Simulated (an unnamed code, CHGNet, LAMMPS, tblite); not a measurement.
**Zinc-blende ZnTe, equilibrium lattice constant a**

Reference value: 6.104 Å (measured, room temperature, not corrected to a static lattice, sources range from 6.089 to 6.104; as tabulated in Albrecht et al. (1997), arXiv:cond-mat/9706128).

```
level (code)                      value (Å)
--------------------------------  ---------
BOP CdZnTe_v2.bop.table (LAMMPS)      6.029
GFN1-xTB (tblite)                     6.230
CHGNet 0.3.0 (CHGNet)                     ?
PBE (unnamed code)                          6.179
PBE-D4 (unnamed code)                           ?
r²SCAN+SOC (unnamed code)                   6.115
HSE06 (unnamed code)                        6.146
```

Problem. What belongs in the gaps?

Solution. 
- CHGNet 0.3.0 (CHGNet), value (Å): 6.192
- PBE-D4 (unnamed code), value (Å): 6.084

Differences against the reference: BOP CdZnTe_v2.bop.table -1.23 %, GFN1-xTB +2.06 %, CHGNet 0.3.0 +1.44 %, PBE +1.23 %, PBE-D4 -0.33 %, r²SCAN+SOC +0.18 %, HSE06 +0.69 %.

Leaving aside BOP CdZnTe_v2.bop.table, which can be fitted to such values or carry a doubt: The reference is not for a static lattice or low temperature, so close values are not ranked against it. Off by more than 1.25 % (a bound picked here): GFN1-xTB (+2.06 %), CHGNet 0.3.0 (+1.44 %).

The reference has no zero-point or thermal correction, while the calculations are for a static lattice, so the differences are not the levels' errors alone. A static lattice is as a rule a little smaller than the measured one.  BOP CdZnTe_v2.bop.table: the potential file covers more elements than this solid holds. GFN1-xTB: the method was fitted mainly to molecules. GFN1-xTB: the run uses a supercell at the zone centre in place of a k mesh. Cutoffs and k meshes differ between the levels. The unnamed code's density-functional and Hartree–Fock values are scalar-relativistic unless marked +SOC, with PAW data made under PBE.

Empirical potentials (BOP CdZnTe_v2.bop.table) are fitted to chosen data, which need not cover the solid at hand: agreement can be built in, and what lay outside the fit can be far off. Machine-learned potentials (CHGNet 0.3.0) are trained on DFT data, which may include these solids.

Differences are worked out from the printed values.
